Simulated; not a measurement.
**B₂H₅ (doublet): one geometry, many settings at distance B1–H4 along a hydrogen transfer = 1.110 Å**

What do other methods and options give for B₂H₅ (doublet) at this geometry, and how long do they take?

The runs use an electronic-structure code, Gaussian basis; the settings change from run to run.

7 further runs of the same task are left out: 4 that didn't finish, 3 set aside as unsound or not needed.

## 1. The system

The geometry derives from fragments relaxed apart (PBE0/def2-TZVP) and kept rigid, so it is no stationary point. A hydrogen atom is moved between rigid fragments.

7 atoms, charge 0, spin multiplicity 2.

Atoms are counted from 1 here; the program's logs count them from 0.

Bond lengths: B1–H2 1.193 Å, B1–H3 1.193 Å, B1–H4 1.110 Å, B5–H6 1.191 Å, B5–H7 1.191 Å. Angles: H2–B1–H3 120.0°, H2–B1–H4 120.0°, H3–B1–H4 120.0°, H6–B5–H7 129.4°.

As a file:

```xyz
7
B2H5
B    -1.5070    0.0000    0.0000
H    -2.1037    1.0336    0.0000
H    -2.1037   -1.0336    0.0000
H    -0.3970    0.0000    0.0000
B     1.5520    0.0000    0.0000
H     2.0611    0.0000    1.0770
H     2.0611    0.0000   -1.0770
```

## 2. MP2 on ROHF/cc-pVDZ

Input file in.yaml:

```yaml
crystal:
  periodic: [false, false, false]
  atoms:
    - {symbol: B, position_ang: [-1.507013, 0.000000, 0.000000]}
    - {symbol: H, position_ang: [-2.103746, 1.033571, 0.000000]}
    - {symbol: H, position_ang: [-2.103746, -1.033571, 0.000000]}
    - {symbol: H, position_ang: [-0.397013, 0.000000, 0.000000]}
    - {symbol: B, position_ang: [1.551987, 0.000000, 0.000000]}
    - {symbol: H, position_ang: [2.061060, 0.000000, 1.077008]}
    - {symbol: H, position_ang: [2.061060, 0.000000, -1.077008]}
basis:
  gaussian: {orbitals: cc-pVDZ}
magnetization: {spin_polarized: false, initial_magnetization: 1}
correlation: {method: mp2, electrons: outside_noble_gas}
accuracy: high
```

Run with:

```bash
dft run in.yaml --threads 1 --pin off --events-out ev --progress --plain --max-ram 2393MiB
```

Output:

```text
Functional definition: HF
  name "HF"
  cite "Fock, Z. Phys. 61, 126 (1930) doi:10.1007/BF01340294"
  parent pbe
  exchange = exact_x
  correlation = 0
1169 factors; integrals over basis functions are off by at most 3.3e-9 eV
mean field evaluation 1: about -1416.8095 eV, gradient 1.3e1 eV
mean field evaluation 2: about -1416.8089 eV, gradient 1.3e1 eV
mean field evaluation 4: about -1418.0199 eV, gradient 4.9e-1 eV
mean field evaluation 8: about -1418.0232 eV, gradient 1.7e-4 eV
mean field evaluation 16: about -1417.4994 eV, gradient 3.5e-6 eV
mean field evaluation 32: about -1417.4997 eV, gradient 2.7e-3 eV
mean field -1418.02316648 eV, -52.1113901974 hartree, gradient 5.4e-8 eV, S^2 0.750000; 6 other end points of the search recorded, 0 dependent functions left out
mean field evaluation 64: about -1417.6572 eV, gradient 5.4e-1 eV
2 core orbitals not correlated: weight in the atoms' cores, before any rotation towards them, 1.000 or more for the frozen orbitals, at most 0.000 for the correlated occupied ones
reference -1418.02316648 eV, -52.1113901974 hartree; 6, 5 occupied and 45, 46 virtual orbitals, 1169 factors
second order -4.47432684 eV of doubles, -0.03698218 eV of singles
Total energy: -1422.53447550 eV, -52.2771777461 hartree
```

Run time: 1.2 s. Hardware: 1 thread of Arm Neoverse V2, shared host.

## 3. CASSCF(1,6)/6-31G*

in.yaml, as its differences from that of step 2:

```diff
@@ -11,5 +11,6 @@
 basis:
-  gaussian: {orbitals: cc-pVDZ}
+  gaussian: {orbitals: "6-31G*"}
 magnetization: {spin_polarized: false, initial_magnetization: 1}
-correlation: {method: mp2, electrons: outside_noble_gas}
+correlation: {active_space: {window: {electrons: 1, orbitals: 6}}}
 accuracy: high
+output: {forces: true}
```

Same command.

Output (excerpt; [...] marks lines left out):

```text
Functional definition: HF
  name "HF"
  cite "Fock, Z. Phys. 61, 126 (1930) doi:10.1007/BF01340294"
  parent pbe
[...]
856 factors; integrals over basis functions are off by at most 2.7e-9 eV
[...]
mean field -1417.96082905 eV, -52.1090993393 hartree, gradient 3.0e-8 eV, S^2 0.750000; 6 other end points of the search recorded, 0 dependent functions left out
reference -1417.96082905 eV, -52.1090993393 hartree; 8, 7 occupied and 32, 33 virtual orbitals, 856 factors
state -1417.96082905 eV, -52.1090993393 hartree
[...]
Total energy: -1417.96082905 eV, -52.1090993393 hartree
Atom 0 at    -1.507013     0.000000     0.000000 Å, force    -3.040435     0.000000     0.000000 eV/Å
Atom 1 at    -2.103746     1.033571     0.000000 Å, force    -0.064881    -0.083072     0.000000 eV/Å
Atom 2 at    -2.103746    -1.033571     0.000000 Å, force    -0.064881     0.083072     0.000000 eV/Å
Atom 3 at    -0.397013     0.000000     0.000000 Å, force     1.519149     0.000000    -0.000000 eV/Å
Atom 4 at     1.551987     0.000000     0.000000 Å, force     1.289269    -0.000000     0.000000 eV/Å
Atom 5 at     2.061060     0.000000     1.077008 Å, force     0.180889     0.000000    -0.198412 eV/Å
Atom 6 at     2.061060     0.000000    -1.077008 Å, force     0.180889     0.000000     0.198412 eV/Å
Dipole moment:     0.063277     0.000000    -0.000000 e Å
```

Wall time 1.2 s (1 thread of Arm Neoverse V2, shared host).

From the report: 6 determinants; active occupations 1.00, 0.00, 0.00, 0.00, 0.00, 0.00. With so small a space the active step adds no correlation: the energy is the mean field's.

## 4. BCCD(T) on ROHF/STO-3G

in.yaml, as its differences from that of step 3:

```diff
@@ -11,6 +11,5 @@
 basis:
-  gaussian: {orbitals: "6-31G*"}
+  gaussian: {orbitals: STO-3G}
 magnetization: {spin_polarized: false, initial_magnetization: 1}
-correlation: {active_space: {window: {electrons: 1, orbitals: 6}}}
-accuracy: high
+correlation: {method: bccd_t, electrons: all}
 output: {forces: true}
```

Launched as before.

Output (excerpt; [...] marks lines left out):

```text
Functional definition: HF
  name "HF"
  cite "Fock, Z. Phys. 61, 126 (1930) doi:10.1007/BF01340294"
  parent pbe
[...]
189 factors; integrals over basis functions are off by at most 4.6e-5 eV
[...]
mean field -1400.22388197 eV, -51.4572785567 hartree, gradient 2.8e-6 eV, S^2 0.750000; 4 other end points of the search recorded, 0 dependent functions left out
[...]
determinant -1400.22388197 eV, -51.4572785567 hartree, with singles and doubles -1402.69588592 eV, -51.5481230260 hartree
determinant -1399.07514684 eV, -51.4150633193 hartree, with singles and doubles -1401.76745362 eV, -51.5140037686 hartree
reference -1400.22388197 eV, -51.4572785567 hartree; 8, 7 occupied and 7, 8 virtual orbitals, 189 factors
second order -1.67290522 eV of doubles, -0.00922248 eV of singles
cycle   1  -2.47213600 eV  change   -1.3e-4 eV  update   1.6e-3
[...]
cycle   9  -2.47143896 eV  change   -3.8e-7 eV  update   2.3e-7
perturbative correction -0.01383690 eV, -0.0005084967 hartree
[...]
Total energy: -1402.70915784 eV, -51.5486107600 hartree
Atom 0 at    -1.507013     0.000000     0.000000 Å, force    -3.699393     0.000000     0.000000 eV/Å
Atom 1 at    -2.103746     1.033571     0.000000 Å, force     0.086885    -0.305961     0.000000 eV/Å
Atom 2 at    -2.103746    -1.033571     0.000000 Å, force     0.086885     0.305961    -0.000000 eV/Å
Atom 3 at    -0.397013     0.000000     0.000000 Å, force     2.227642    -0.000000     0.000000 eV/Å
Atom 4 at     1.551987     0.000000     0.000000 Å, force     0.822801    -0.000000     0.000000 eV/Å
Atom 5 at     2.061060     0.000000     1.077008 Å, force     0.237590    -0.000000    -0.347786 eV/Å
Atom 6 at     2.061060     0.000000    -1.077008 Å, force     0.237590    -0.000000     0.347786 eV/Å
Dipole moment:     0.016077    -0.000000     0.000000 e Å
```

Wall time 0.54 s (1 thread of Arm Neoverse V2, shared host).

From the report: correlation -2.4853 eV; largest double amplitude 0.06.

## 5. NEVPT4(SD)(1,2)/STO-3G

in.yaml, as its differences from that of step 4:

```diff
@@ -13,3 +13,4 @@
 magnetization: {spin_polarized: false, initial_magnetization: 1}
-correlation: {method: bccd_t, electrons: all}
-output: {forces: true}
+hamiltonian: {pseudopotentials: {relativity: none}}
+correlation: {method: fic_nevpt4_sd, electrons: outside_noble_gas, active_space: {window: {electrons: 1, orbitals: 2}, states: [{multiplicity: 2, weights: [1, 1]}], root: 0}}
+scf: {lower_state_search: off}
```

Same command.

Output (excerpt; [...] marks lines left out):

```text
Functional definition: HF
  name "HF"
  cite "Fock, Z. Phys. 61, 126 (1930) doi:10.1007/BF01340294"
  parent pbe
[...]
236 factors; integrals over basis functions are off by at most 2.8e-8 eV
[...]
mean field -1400.22399992 eV, -51.4572828911 hartree, gradient 2.8e-6 eV, S^2 0.750000; 0 other end points of the search recorded, 0 dependent functions left out
reference -1400.22399992 eV, -51.4572828911 hartree; 8, 7 occupied and 7, 8 virtual orbitals, 236 factors
state -1400.15863484 eV, -51.4548807687 hartree
state -1399.03902404 eV, -51.4137358309 hartree
state -1400.15863484 eV, -51.4548807687 hartree; corrected -1402.58440584 eV, -51.5440262089 hartree
state -1399.03902404 eV, -51.4137358309 hartree; corrected -1401.63995279 eV, -51.5093181995 hartree
Total energy: -1402.58440584 eV, -51.5440262089 hartree
Checks for a lower state left out: stability, starts, cluster_reference, orbital_swaps, neighbouring_geometries, increment
```

Wall time 0.24 s (1 thread of Arm Neoverse V2, shared host).

From the report: 1 determinant; active occupations (of the averaged states) 0.50, 0.50.

## 6. CCSD(T) on UHF/def2-mTZVP

Input file in.yaml:

```yaml
crystal:
  periodic: [false, false, false]
  atoms:
    - {symbol: B, position_ang: [-1.507013, 0.000000, 0.000000]}
    - {symbol: H, position_ang: [-2.103746, 1.033571, 0.000000]}
    - {symbol: H, position_ang: [-2.103746, -1.033571, 0.000000]}
    - {symbol: H, position_ang: [-0.397013, 0.000000, 0.000000]}
    - {symbol: B, position_ang: [1.551987, 0.000000, 0.000000]}
    - {symbol: H, position_ang: [2.061060, 0.000000, 1.077008]}
    - {symbol: H, position_ang: [2.061060, 0.000000, -1.077008]}
basis:
  gaussian: {orbitals: def2-mTZVP, point_charges: [{charge: -0.50, position_ang: [4.910, 0.504, -0.976]}]}
magnetization: {spin_polarized: true, initial_magnetization: 1}
correlation: {method: ccsd_t, electrons: outside_noble_gas}
```

Launched as before.

Output (excerpt; [...] marks lines left out):

```text
Functional definition: HF
  name "HF"
  cite "Fock, Z. Phys. 61, 126 (1930) doi:10.1007/BF01340294"
  parent pbe
[...]
531 factors; integrals over basis functions are off by at most 1.0e-3 eV
[...]
mean field -1418.31465745 eV, -52.1221022930 hartree, gradient 2.1e-6 eV, S^2 0.755528; 8 other end points of the search recorded, 0 dependent functions left out
determinant -1418.31465745 eV, -52.1221022930 hartree, with singles and doubles -1422.95483169 eV, -52.2926255511 hartree
determinant -1417.83101603 eV, -52.1043287987 hartree, with singles and doubles -1422.59936554 eV, -52.2795624111 hartree
determinant -1416.12506174 eV, -52.0416361348 hartree, with singles and doubles -1421.17691968 eV, -52.2272884898 hartree
determinant -1418.31465745 eV, -52.1221022930 hartree, with singles and doubles -1422.95715058 eV, -52.2927107688 hartree
determinant -1417.83101603 eV, -52.1043287987 hartree, with singles and doubles -1422.59452077 eV, -52.2793843692 hartree
2 core orbitals not correlated: weight in the atoms' cores, before any rotation towards them, 1.000 or more for the frozen orbitals, at most 0.000 for the correlated occupied ones
reference -1418.31465745 eV, -52.1221022930 hartree; 6, 5 occupied and 45, 46 virtual orbitals, 531 factors
second order -3.69287306 eV of doubles, -0.00000000 eV of singles
cycle   1  -4.64249328 eV  change   -1.5e-7 eV  update   2.1e-6
perturbative correction -0.08792826 eV, -0.0032313041 hartree
Total energy: -1423.04507899 eV, -52.2959420783 hartree
```

It took 6.5 s on 1 thread of Arm Neoverse V2, shared host.

From the report: ⟨S²⟩ of the determinant 0.756 (pure doublet: 0.75); correlation -4.7304 eV; T1 0.011; largest double amplitude 0.03.

## 7. CCSD on ROHF/def2-mTZVP

in.yaml, as its differences from that of step 6:

```diff
@@ -11,4 +11,4 @@
 basis:
-  gaussian: {orbitals: def2-mTZVP, point_charges: [{charge: -0.50, position_ang: [4.910, 0.504, -0.976]}]}
-magnetization: {spin_polarized: true, initial_magnetization: 1}
-correlation: {method: ccsd_t, electrons: outside_noble_gas}
+  gaussian: {orbitals: def2-mTZVP}
+magnetization: {spin_polarized: false, initial_magnetization: 1}
+correlation: {method: ccsd, electrons: all}
```

Same command.

Output (excerpt; [...] marks lines left out):

```text
Functional definition: HF
  name "HF"
  cite "Fock, Z. Phys. 61, 126 (1930) doi:10.1007/BF01340294"
  parent pbe
[...]
531 factors; integrals over basis functions are off by at most 1.0e-3 eV
[...]
mean field -1418.27030206 eV, -52.1204722625 hartree, gradient 1.9e-6 eV, S^2 0.750000; 7 other end points of the search recorded, 0 dependent functions left out
[...]
determinant -1418.27030206 eV, -52.1204722625 hartree, with singles and doubles -1423.86335139 eV, -52.3260130344 hartree
determinant -1417.75902960 eV, -52.1016833463 hartree, with singles and doubles -1423.53277042 eV, -52.3138644077 hartree
determinant -1415.45337793 eV, -52.0169522102 hartree, with singles and doubles -1421.53972383 eV, -52.2406212964 hartree
determinant -1418.27030206 eV, -52.1204722625 hartree, with singles and doubles -1423.87277019 eV, -52.3263591690 hartree
determinant -1417.75902960 eV, -52.1016833463 hartree, with singles and doubles -1423.53582785 eV, -52.3139767661 hartree
reference -1418.27030206 eV, -52.1204722625 hartree; 8, 7 occupied and 45, 46 virtual orbitals, 531 factors
second order -4.54921849 eV of doubles, -0.03424715 eV of singles
cycle   1  -5.60246586 eV  change    2.3e-6 eV  update   3.6e-6
Total energy: -1423.87276792 eV, -52.3263590856 hartree
```

It took 4.5 s on 1 thread of Arm Neoverse V2, shared host.

From the report: correlation -5.6025 eV; T1 0.013; largest double amplitude 0.03.

## 8. CCSD on ROHF/def2-mTZVP

in.yaml, as its differences from that of step 7:

```diff
@@ -13,2 +13,4 @@
 magnetization: {spin_polarized: false, initial_magnetization: 1}
+hamiltonian: {pseudopotentials: {relativity: scalar}}
 correlation: {method: ccsd, electrons: all}
+output: {forces: true}
```

Same command.

Output (excerpt; [...] marks lines left out):

```text
Functional definition: HF
  name "HF"
  cite "Fock, Z. Phys. 61, 126 (1930) doi:10.1007/BF01340294"
  parent pbe
[...]
531 factors; integrals over basis functions are off by at most 1.0e-3 eV
[...]
mean field -1418.61853536 eV, -52.1332696004 hartree, gradient 2.0e-6 eV, S^2 0.750000; 7 other end points of the search recorded, 0 dependent functions left out
[...]
determinant -1418.61853536 eV, -52.1332696004 hartree, with singles and doubles -1424.21501405 eV, -52.3389363989 hartree
determinant -1418.10615534 eV, -52.1144399820 hartree, with singles and doubles -1423.88344064 eV, -52.3267513007 hartree
determinant -1415.80039385 eV, -52.0297048102 hartree, with singles and doubles -1421.89027338 eV, -52.2535037549 hartree
determinant -1418.61853536 eV, -52.1332696004 hartree, with singles and doubles -1424.22438200 eV, -52.3392806645 hartree
[...]
second order -4.55193963 eV of doubles, -0.03425485 eV of singles
cycle   1  -5.60584436 eV  change    2.3e-6 eV  update   3.6e-6
[...]
cycle   5  -5.60584327 eV  change   -3.9e-8 eV  update   9.9e-8
[...]
Total energy: -1424.22437863 eV, -52.3392805408 hartree
Relativity: scalar
Atom 0 at    -1.507013     0.000000     0.000000 Å, force    -2.927435    -0.000000     0.000000 eV/Å
Atom 1 at    -2.103746     1.033571     0.000000 Å, force    -0.028034    -0.095350     0.000000 eV/Å
Atom 2 at    -2.103746    -1.033571     0.000000 Å, force    -0.028034     0.095350    -0.000000 eV/Å
Atom 3 at    -0.397013     0.000000     0.000000 Å, force     1.693962     0.000000    -0.000000 eV/Å
Atom 4 at     1.551987     0.000000     0.000000 Å, force     1.096246     0.000000    -0.000000 eV/Å
Atom 5 at     2.061060     0.000000     1.077008 Å, force     0.096647    -0.000000    -0.142918 eV/Å
Atom 6 at     2.061060     0.000000    -1.077008 Å, force     0.096647    -0.000000     0.142918 eV/Å
Dipole moment:     0.048324     0.000000    -0.000000 e Å
```

It took 9.5 s on 1 thread of Arm Neoverse V2, shared host.

From the report: correlation -5.6058 eV; T1 0.013; largest double amplitude 0.03.

## 9. CCSD/6-31G

in.yaml, as its differences from that of step 8:

```diff
@@ -11,6 +11,8 @@
 basis:
-  gaussian: {orbitals: def2-mTZVP}
+  gaussian: {orbitals: 6-31G}
 magnetization: {spin_polarized: false, initial_magnetization: 1}
-hamiltonian: {pseudopotentials: {relativity: scalar}}
-correlation: {method: ccsd, electrons: all}
+hamiltonian: {xc: {name: r2SCAN}}
+correlation: {method: ccsd, electrons: outside_noble_gas}
+accuracy: high
+scf: {lower_state_search: off}
 output: {forces: true}
```

Same command.

Output (excerpt; [...] marks lines left out):

```text
Functional definition: r2SCAN
  name "r2SCAN"
  cite "Furness, Kaplan, Ning, Perdew & Sun, J. Phys. Chem. Lett. 11, 8208 (2020) doi:10.1021/acs.jpclett.0c02405"
  cite "Furness, Kaplan, Ning, Perdew & Sun, J. Phys. Chem. Lett. 11, 9248 (2020) doi:10.1021/acs.jpclett.0c03077"
  parent r2scan
[...]
700 factors; integrals over basis functions are off by at most 3.2e-9 eV
[...]
mean field -1427.19802924 eV, -52.4485601851 hartree, gradient 3.8e-9 eV, S^2 0.750000; 0 other end points of the search recorded, 0 dependent functions left out
2 core orbitals not correlated: weight in the atoms' cores, before any rotation towards them, 1.000 or more for the frozen orbitals, at most 0.000 for the correlated occupied ones
reference -1417.22301318 eV, -52.0819851061 hartree; 6, 5 occupied and 20, 21 virtual orbitals, 700 factors
second order -2.68354376 eV of doubles, -0.10015384 eV of singles
cycle   1  -3.36217457 eV  change   -5.8e-1 eV  update   5.2e-2
[...]
cycle  20  -3.59790683 eV  change  -3.9e-10 eV  update   1.3e-9
[...]
Total energy: -1420.82092001 eV, -52.2142057434 hartree
Atom 0 at    -1.507013     0.000000     0.000000 Å, force    -3.066797     0.000000    -0.000000 eV/Å
Atom 1 at    -2.103746     1.033571     0.000000 Å, force    -0.231883     0.232891     0.000000 eV/Å
Atom 2 at    -2.103746    -1.033571     0.000000 Å, force    -0.231883    -0.232891     0.000000 eV/Å
Atom 3 at    -0.397013     0.000000     0.000000 Å, force     2.167589    -0.000000     0.000000 eV/Å
Atom 4 at     1.551987     0.000000     0.000000 Å, force     0.778902     0.000000    -0.000000 eV/Å
Atom 5 at     2.061060     0.000000     1.077008 Å, force     0.292035     0.000000     0.238904 eV/Å
Atom 6 at     2.061060     0.000000    -1.077008 Å, force     0.292035     0.000000    -0.238904 eV/Å
Dipole moment:     0.053395     0.000000    -0.000000 e Å
Checks for a lower state left out: starts, cluster_reference, orbital_swaps, neighbouring_geometries, increment
```

It took 16 s on 1 thread of Arm Neoverse V2, shared host.

From the report: correlation -3.5979 eV; T1 0.013; largest double amplitude 0.04. The orbitals are Kohn-Sham ones, so correlation energy and T1 don't compare with those on Hartree-Fock orbitals.

## 10. All runs side by side

Where basis and cores are those of an earlier UCCSDT(Q)/cc-pVDZ run (-1423.8491 eV), and the state is the same kind, the miss against it is given.

| level | correlated | functions | energy (eV) | from UCCSDT(Q) (meV) | time |
| --- | --- | --- | --- | --- | --- |
| MP2 on ROHF/cc-pVDZ | outside noble gas | 53 | -1422.5345 | 1314.6 | 1.2 s |
| CASSCF(1,6)/6-31G* |  | 40 | -1417.9608 |  | 1.2 s |
| BCCD(T) on ROHF/STO-3G | all | 15 | -1402.7092 |  | 0.54 s |
| NEVPT4(SD)(1,2)/STO-3G (lowest root of an average) | outside noble gas | 15 | -1402.5844 |  | 0.24 s |
| CCSD(T) on UHF/def2-mTZVP (beside a point charge) | outside noble gas | 53 | -1423.0451 |  | 6.5 s |
| CCSD on ROHF/def2-mTZVP | all | 53 | -1423.8728 |  | 4.5 s |
| CCSD on ROHF/def2-mTZVP (relativity set) | all | 53 | -1424.2244 |  | 9.5 s |
| CCSD/6-31G (on r2SCAN orbitals) | outside noble gas | 28 | -1420.8209 |  | 16 s |

## 11. Outcome

| quantity | value |
| --- | --- |
| runs | 8 |
| quickest | NEVPT4(SD)(1,2)/STO-3G (lowest root of an average), 0.24 s |
| slowest | CCSD/6-31G (on r2SCAN orbitals), 16 s |

In words: Total energies in different bases, with other cores or another treatment of relativity can't be set against each other. CCSD/6-31G (on r2SCAN orbitals) took 65 times as long as NEVPT4(SD)(1,2)/STO-3G (lowest root of an average); the jobs differ in more than the method.
